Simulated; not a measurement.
# BP (triplet): trial inputs and their diagnosis at distance B1–P2 = 5.805 Å

3 inputs are run for BP (triplet) as typed; the log has to tell whether the result can be used and what must change.

Program: an electronic-structure code, Gaussian basis. Level of theory: the settings change from run to run. These are calculated values, not measurements.

22 further runs of the same task are left out: 1 for a known fault of the program, 16 that didn't finish, 5 set aside as unsound or not needed. Runs told in other sessions of the task aren't counted.

## (1) The system

The geometry derives from a PBE0/def2-TZVP stationary point (not a proven minimum). One bond is set to the value named and the two fragments are kept rigid.

2 atoms, charge 0, spin multiplicity 3.

Atoms are counted from 1 here; the program's logs count them from 0.

No contacts short enough for the rule that draws bonds.

## (2) Attempt 1

The input, in.yaml:

```yaml
crystal:
  periodic: [false, false, false]
  atoms:
    - {symbol: B, position_ang: [0.000000, 0.000000, 0.000000]}
    - {symbol: P, position_ang: [0.000000, 0.000000, 5.805000]}
basis:
  gaussian: {orbitals: STO-3G}
magnetization: {spin_polarized: false, initial_magnetization: 2}
correlation: {method: ccsd_t, frozen_orbitals: {B: 0}}
output: {forces: true}
```

The run is started by

```sh
$ dft run in.yaml --threads 1 --pin off --events-out ev --progress --plain --max-ram 2393MiB
```

Standard output:

```text
Functional definition: HF
  name "HF"
  cite "Fock, Z. Phys. 61, 126 (1930) doi:10.1007/BF01340294"
  parent pbe
  exchange = exact_x
  correlation = 0
Error: "frozen_orbitals" has no count for P
```

Wall time 0.03 s (1 thread of Intel Xeon at 2.80GHz, shared host).

What is wrong: The run was refused. The frozen-orbital counts are incomplete or too large. Cure: leave frozen_orbitals out, or give each element a count that its core has.

## (3) Attempt 2

The input, in.yaml:

```yaml
crystal:
  periodic: [false, false, false]
  atoms:
    - {symbol: B, position_ang: [0.000000, 0.000000, 5.805000]}
    - {symbol: P, position_ang: [0.000000, 0.000000, 5.805000]}
basis:
  gaussian: {orbitals: 6-31G}
magnetization: {spin_polarized: false, initial_magnetization: 2}
correlation: {method: fic_nevpt4_sd, electrons: valence, active_space: {window: {electrons: 6, orbitals: 7}}}
```

Same command.

Standard output:

```text
Error: two nuclei lie on one point
```

Wall time 0.03 s (1 thread of Intel Xeon at 2.80GHz, shared host).

Diagnosis: The run was refused. One atom lies on top of another. The shortest distance is 0.00 Å, against 5.80 Å in the geometry of step 1. To mend it, restore its position.

## (4) Attempt 3

The input, in.yaml:

```yaml
crystal:
  periodic: [false, false, false]
  atoms:
    - {symbol: B, position_ang: [0.000000, 0.000000, 0.000000]}
    - {symbol: P, position_ang: [0.000000, 0.000000, 5.805000]}
basis:
  gaussian: {orbitals: "6-31++G**", fitting: {mean_field: def2-universal-jkfit}}
correlation: {method: sc_nevpt2, electrons: outside_noble_gas, active_space: {window: {electrons: 4, orbitals: 4}}}
magnetization: {spin_polarized: true, initial_magnetization: 2}
```

Same command.

Standard output:

```text
Error: invalid value for `correlation.active_space`: it starts from restricted Hartree–Fock orbitals; set hamiltonian.xc: hf without magnetization.spin_polarized
```

Wall time 0.03 s (1 thread of Intel Xeon at 2.80GHz, shared host).

**Diagnosis.** The run was refused. An active space is asked on unrestricted orbitals. Cure: drop spin_polarized: true.

## (5) Summary

```csv
attempt,level,ended,cause,time
1,CCSD(T) on ROHF/STO-3G,refused,the frozen-orbital counts are incomplete or too large,0.03 s
2,"NEVPT4(SD)(6,7)/6-31G",refused,one atom lies on top of another,0.03 s
3,"NEVPT2(4,4)/6-31++G**",refused,an active space is asked on unrestricted orbitals,0.03 s
```

3 refused.
